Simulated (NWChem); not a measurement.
# C2H3F (SMILES C=CF) at B3LYP/def2-TZVP

Wanted: energy and gradient of C2H3F. 

The results are computed with NWChem 7.3.0.

1 further run of the same task is left out (set aside as unsound or not needed).

**The experiment to reproduce.**

From NIST CCCBDB, for the gas: dipole moment 1.43 D.

How close the calculation comes is told below.

## (1) Starting point

C2H3F has 6 atoms, charge 0, and is taken as a singlet. SMILES: `C=CF`. The coordinates come from a PBE0-D4/def2-TZVP relaxation.

Bond lengths: C1–C2 1.316 Å, C2–F3 1.336 Å, C1–H4 1.082 Å, C1–H5 1.081 Å, C2–H6 1.084 Å. Angles: C1–C2–F3 122.3°, C1–C2–H6 125.7°, F3–C2–H6 112.0°, C2–C1–H4 121.6°, C2–C1–H5 119.2°, H4–C1–H5 119.2°.

## (2) Energy and forces at B3LYP/def2-TZVP

File test.nw:

```
start test
memory stack 880 mb heap 220 mb global 1100 mb

geometry units angstroms noautosym nocenter noautoz
   C     -0.536200     0.076400    -0.442800
   C      0.490000    -0.016300     0.376600
   F      0.966200    -1.192400     0.795500
   H     -1.043900    -0.803300    -0.816600
   H     -0.880200     1.054100    -0.749700
   H      1.046100     0.817400     0.790700
end

basis spherical bse
   C library def2-TZVP
   F library def2-TZVP
   H library def2-TZVP
end

dft
   xc b3lyp
   grid fine
   convergence energy 1e-08
   iterations 100
   mulliken
end

task dft gradient
```

Launch:

```console
nwchem test.nw > test.out
```

The log of the run:

```text
[...]
          Wavefunction type:  closed shell.
          No. of atoms     :     6
          No. of electrons :    24
[...]
          Charge           :     0
          Spin multiplicity:     1
[...]
          AO basis - number of functions:   111
[...]
              XC Information
              --------------
                         B3LYP Method XC Potential
                     Hartree-Fock (Exact) Exchange  0.200
                        Slater Exchange Functional  0.800 local
                    Becke 1988 Exchange Functional  0.720 non-local
              Lee-Yang-Parr Correlation Functional  0.810
                  VWN I RPA Correlation Functional  0.190 local
[...]
 d= 0,ls=0.0,diis     1   -177.8492380419 -2.46D+02  6.31D-03  6.47D-01     2.2
[...]
 d= 0,ls=0.0,diis    10   -177.9056452142 -2.70D-09  2.20D-07  2.90D-09    18.5
         Total DFT energy =     -177.905645214170
      One electron energy =     -377.681502486669
           Coulomb energy =      154.404115857968
    Exchange-Corr. energy =      -22.421561315196
 Nuclear repulsion energy =       67.793302729728
[...]
      Total Density - Mulliken Population Analysis
     ---------------------------------------------
    Atom       Charge   Shell Charges
 -----------   ------   -------------------------------------------------------
    1 C    6     6.28   0.85  1.12  0.54  0.62  0.11  1.35  1.17  0.48  0.02  0.01  0.00
    2 C    6     5.87   0.85  1.12  0.56  0.55  0.11  1.28  1.03  0.24  0.03  0.09  0.02
    3 F    9     9.20   0.77  1.20  0.62  0.97  0.36  2.29  2.10  0.88  0.00  0.01  0.00
    4 H    1     0.87   0.27  0.48  0.10  0.02
    5 H    1     0.88   0.28  0.48  0.10  0.02
    6 H    1     0.90   0.28  0.48  0.11  0.02
[...]
  wavefunction    = closed shell
                         DFT ENERGY GRADIENTS
    atom               coordinates                        gradient
                 x          y          z           x          y          z
   1 C      -1.013271   0.144375  -0.836771    0.001911  -0.000464   0.001535
   2 C       0.925966  -0.030803   0.711671    0.000919  -0.007653   0.000974
   3 F       1.825853  -2.253309   1.503277   -0.003153   0.007310  -0.002753
   4 H      -1.972685  -1.518017  -1.543150   -0.000186  -0.000831  -0.000115
   5 H      -1.663337   1.991960  -1.416728    0.000084   0.000866   0.000038
   6 H       1.976842   1.544662   1.494206    0.000425   0.000772   0.000321
[...]
```

Wall time 25 s (1 thread of Intel Xeon Platinum 8488C (Sapphire Rapids), shared host); peak memory 0.13 GiB.

## (3) Outcome

Level: B3LYP/def2-TZVP.

| quantity | value |
| --- | --- |
| total energy | -177.90565 Eh |
| dipole moment | 1.35 D |
| HOMO energy | -7.52 eV |
| LUMO energy | -0.01 eV |
| HOMO–LUMO gap | 7.51 eV |
| largest force on an atom | 0.433 eV/Å |

In words: Mulliken charges run from -0.28 on C1 to +0.13 on C2; they depend strongly on the basis. The largest force is 0.43 eV/Å: the shape isn't a stationary point for this species at this level. Experiment gives 1.43 D for the dipole moment (NIST CCCBDB), so the computed value is 0.08 D (6 %) too low.
